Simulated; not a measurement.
# NH3+ (doublet): inputs that go wrong at distance N1–H2 = 0.912 Å

3 inputs are run for NH3+ (doublet) as typed; the log has to tell whether the result can be used and what must change.

Program: an electronic-structure code, Gaussian basis. Level of theory: the settings change from run to run. These are calculated values, not measurements.

14 further runs of the same task are left out: 8 that didn't finish, 6 set aside as unsound or not needed.

### 1 What is computed

The geometry derives from a PBE0/def2-TZVP stationary point (not a proven minimum). One bond is set to the value named and the two fragments are kept rigid.

4 atoms, charge 1, spin multiplicity 2.

Atoms are counted from 1 here; the program's logs count them from 0.

Bond lengths: N1–H2 0.912 Å, N1–H3 1.024 Å, N1–H4 1.024 Å. Angles: H2–N1–H3 120.0°, H2–N1–H4 120.0°, H3–N1–H4 120.0°.

### 2 Input 1

in.yaml

```yaml
crystal:
  periodic: [false, false, false]
  atoms:
    - {symbol: N, position_ang: [0.006635, 0.000089, 0.000000]}
    - {symbol: H, position_ang: [0.918552, 0.012340, -0.000063]}
    - {symbol: H, position_ang: [-0.517289, 0.880034, -0.002762]}
    - {symbol: H, position_ang: [-0.493462, -0.893613, 0.002832]}
basis:
  gaussian: {orbitals: def2-SVPD}
total_charge: 1
magnetization: {spin_polarized: true, initial_magnetization: 1}
correlation: {method: bccd, electrons: all}
nroots: 3
```

Started as:

```
$ dft run in.yaml --threads 1 --pin off --events-out ev --progress --plain --max-ram 2393MiB
```

Log:

```text
Error: YAML parse error: error: line 13 column 1: unknown field `nroots`, expected one of crystal, accuracy, basis, kpoints, hamiltonian, magnetization, projection, total_charge, correlation, batch, efield, external_charges, scf, relax, neb, saddle, md, ramp, phonons, dielectric, real_time, elastic, magnetic_configurations, gw, evaluate, workflow, output, checkpoint, execution
  --> <input>:13:1
   |
11 | magnetization: {spin_polarized: true, initial_magnetization: 1}
12 | correlation: {method: bccd, electrons: all}
13 | nroots: 3
   | ^ unknown field `nroots`, expected one of crystal, accuracy, basis, kpoints, hamiltonian, magnetization, projection, total_charge, correlation, batch, efield, external_charges, scf, relax, neb, saddle, md, ramp, phonons, dielectric, real_time, elastic, magnetic_configurations, gw, evaluate, workflow, output, checkpoint, execution
```

It took 0.03 s on 1 thread of Arm Neoverse V1, shared host.

What is wrong: The run was refused. The input holds a key that the program doesn't read here. To mend it, remove it or spell it as the reference does.

### 3 Input 2

in.yaml

```yaml
crystal:
  periodic: [false, false, false]
  atoms:
    - {symbol: N, position_ang: [0.006635, 0.000089, 0.000000]}
    - {symbol: H, position_ang: [0.918552, 0.012340, -0.000063]}
    - {symbol: H, position_ang: [-0.517289, 0.880034, -0.002762]}
    - {symbol: H, position_ang: [-0.493462, -0.893613, 0.002832]}
basis:
  gaussian: {orbitals: def2-TZVP, fitting: {mean_field: def2-universal-jkfit}}
total_charge: 1
magnetization: {spin_polarized: false, initial_magnetization: 1}
correlation: {method: afqmc, electrons: outside_noble_gas}
```

Launched as before.

Log:

```text
Error: YAML parse error: error: line 12 column 23: unknown variant `afqmc`, expected one of mp2, rpa, ccsd, ccsd_t, bccd, bccd_t, ccsdt, ccsdt_q, ccsdt_q_b, ccsdtq, fci, sc_nevpt2, fic_nevpt4_sd, fic_mrcisd_q, fic_mrcisd_q_relaxed
  --> <input>:12:23
   |
10 | total_charge: 1
11 | magnetization: {spin_polarized: false, initial_magnetization: 1}
12 | correlation: {method: afqmc, electrons: outside_noble_gas}
   |                       ^ unknown variant `afqmc`, expected one of mp2, rpa, ccsd, ccsd_t, bccd, bccd_t, ccsdt, ccsdt_q, ccsdt_q_b, ccsdtq, fci, sc_nevpt2, fic_nevpt4_sd, fic_mrcisd_q, fic_mrcisd_q_relaxed
```

Run time: 0.03 s. Hardware: 1 thread of Arm Neoverse V1, shared host.

**Diagnosis.** The run was refused. The method's name isn't one that the program knows. Cure: name one from the list in the message.

### 4 Input 3

in.yaml

```yaml
crystal:
  periodic: [false, false, false]
  atoms:
    - {symbol: N, position_ang: [0.012538, 0.000168, 0.000000]}
    - {symbol: H, position_ang: [1.735788, 0.023319, -0.000119]}
    - {symbol: H, position_ang: [-0.977521, 1.663000, -0.005219]}
    - {symbol: H, position_ang: [-0.932495, -1.688660, 0.005352]}
basis:
  gaussian: {orbitals: 6-31G}
total_charge: 1
magnetization: {spin_polarized: false, initial_magnetization: 1}
correlation: {method: ccsdt_q_b, electrons: outside_noble_gas}
scf: {lower_state_search: off}
```

The command is unchanged.

Log, cut to the lines that bear on the results:

```text
Functional definition: HF
  name "HF"
  cite "Fock, Z. Phys. 61, 126 (1930) doi:10.1007/BF01340294"
  parent pbe
[...]
343 factors; integrals over basis functions are off by at most 3.5e-8 eV
[...]
mean field -1507.48334059 eV, -55.3989909578 hartree, gradient 9.2e-7 eV, S^2 0.750000; 0 other end points of the search recorded, 0 dependent functions left out
1 core orbitals not correlated: weight in the atoms' cores, before any rotation towards them, 1.000 or more for the frozen orbitals, at most 0.000 for the correlated occupied ones
reference -1507.48334059 eV, -55.3989909578 hartree; 4, 3 occupied and 10, 11 virtual orbitals, 343 factors
second order -4.16476830 eV of doubles, -0.03776254 eV of singles
cycle   1  -4.38097466 eV  change   -1.7e-1 eV  update   1.3e-1
[...]
cycle  28  -5.51665918 eV  change    2.1e-7 eV  update   2.7e-7
perturbative correction -0.02526656 eV, -0.0009285291 hartree
Total energy: -1513.02526633 eV, -55.6026529723 hartree
Checks for a lower state left out: stability, starts, cluster_reference, orbital_swaps, neighbouring_geometries, increment
```

It took 2.3 s on 1 thread of Arm Neoverse V1, shared host.

What is wrong: The run converged, which proves nothing about the input. The coordinates are scaled by the bohr-ångström factor. The shortest distance is 1.72 Å, against 0.91 Å in the geometry of step 1. Its energy belongs to another geometry. Cure: restore the coordinates in ångström.

### 5 Summary

| input | level | ended | cause | time |
| --- | --- | --- | --- | --- |
| 1 | BCCD on UHF/def2-SVPD | refused | the input holds a key that the program doesn't read here | 0.03 s |
| 2 | 'afqmc'/def2-TZVP | refused | the method's name isn't one that the program knows | 0.03 s |
| 3 | CCSDT(Q)/B on ROHF/6-31G | converged | the coordinates are scaled by the bohr-ångström factor | 2.3 s |

2 refused, 1 converged. The input that converges on a wrong geometry or spin is the dangerous one: no error points at it, so geometry and ⟨S²⟩ have to be checked.
